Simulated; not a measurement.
System: rhombohedral A7 Bi. Method: LDA (PAW).

Numerical settings: plane-wave cutoff 520 eV, 18×18×18 k mesh, Fermi–Dirac smearing of 0.088 eV, scalar-relativistic PAW data made under PBE.

Computed at the level's own relaxed cell.

```
Bi
1.0
    2.24640     1.29696     3.83284
   -2.24640     1.29696     3.83284
    0.00000    -2.59391     3.83284
Bi
2
Direct
  0.76272   0.76272   0.76272
  0.23728   0.23728   0.23728
```

Question: Give the elastic tensor (Voigt notation, GPa, ions relaxed, in the Cartesian axes of the cell as printed).

Answer: 
```
   78.5    34.0    30.2    -6.8     0.0     0.0
   34.0    78.5    30.2     6.8     0.0     0.0
   30.2    30.2    47.0     0.0     0.0     0.0
   -6.8     6.8     0.0    12.2     0.0     0.0
    0.0     0.0     0.0     0.0    12.2    -6.8
    0.0     0.0     0.0     0.0    -6.8    22.2
```

Measured, for comparison: elastic constant C11 69.3 GPa, elastic constant C12 24.5 GPa, elastic constant C44 13.5 GPa, elastic constant C33 40.4 GPa (4 K, not corrected to a static lattice; as tabulated in Arnaud et al. (2016), arXiv:1602.08959). Computed less measured: elastic constant C11 +13 %, elastic constant C12 +39 %, elastic constant C44 -10 %, elastic constant C33 +16 %.

Spin–orbit coupling is not included; it can shift volumes and moduli of such heavy elements.

The computed numbers hold no vibrational or temperature effects.
